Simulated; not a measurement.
System: fluorite CdF₂. Method: dielectric-dependent PBE hybrid (plane waves, PAW).

Numerical settings: plane-wave cutoff 460 eV, 8×8×8 k mesh, Fermi–Dirac smearing 0.01 eV, exact-exchange fraction 0.351 as found, scalar-relativistic PAW data made under PBE.

Cell (measured lattice):

CdF2 is taken in the cubic space group Fm-3m (No. 225), the fluorite structure, Pearson symbol cF12. Conventional cell: a = b = c = 5.3880 Å, α = β = γ = 90.00°. Cd on 4a is coordinated by 8 F at 2.333 Å (cubic). F on 8c has 4 Cd at 2.333 Å (tetrahedral). (Neighbours: up to the widest gap in distance over summed covalent radii, below 1.35, at either atom; cation-cation and far metal-metal contacts left out.)
(The calculation used a cell of 3 atoms; values per cell refer to that cell.)

Q: Give the computed band gap and smallest direct gap on the k points sampled.

A: 
* **band gap**: 7.17 eV (on the SCF k mesh)
* **smallest direct gap on the k points sampled**: 7.78 eV

Measured, for comparison: band gap 7.8 eV (temperature not stated, not corrected to a static lattice, indirect W–Γ; as tabulated in Cappellini et al. (2013), arXiv:1302.2571).

Note: cell and atoms aren't relaxed at this level.

Spin–orbit coupling is not included.

The computed numbers hold no vibrational or temperature effects.

The program is a first-principles code.
